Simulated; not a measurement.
HfO2 (P2₁/c, No. 14), treated with PBEsol (PAW).

Run with plane-wave cutoff 520 eV, 8×8×8 k mesh, Fermi–Dirac smearing 0.01 eV, scalar-relativistic PAW data made under PBE.

Response to compression and expansion:

Shape and atoms are relaxed at each volume.

| V (Å³/atom) | P (GPa) | direct gap at Γ (eV) | smallest gap on the k mesh (eV) |
|---|---|---|---|
| 10.967 | 6.90 | 4.507 | 4.230 |
| 11.196 | 3.52 | 4.439 | 4.054 |
| 11.424 | 0.00 | 4.444 | 3.965 |
| 11.653 | -3.81 | 4.477 | 3.959 |
| 11.881 | -7.48 | 4.499 | 3.972 |

The fundamental gap (3.97 eV at the equilibrium volume, with added k points) lies elsewhere than Γ–Γ.

Measured, for comparison: band gap 5.7 eV (temperature not stated, not corrected to a static lattice, sources range from 5.70 to 5.84; as tabulated in Choudhary et al. (2018), arXiv:1804.01032).

Note: the relaxation kept the start's symmetry, that of monoclinic HfO2, the stable phase at ambient conditions.

Spin–orbit coupling is not included.
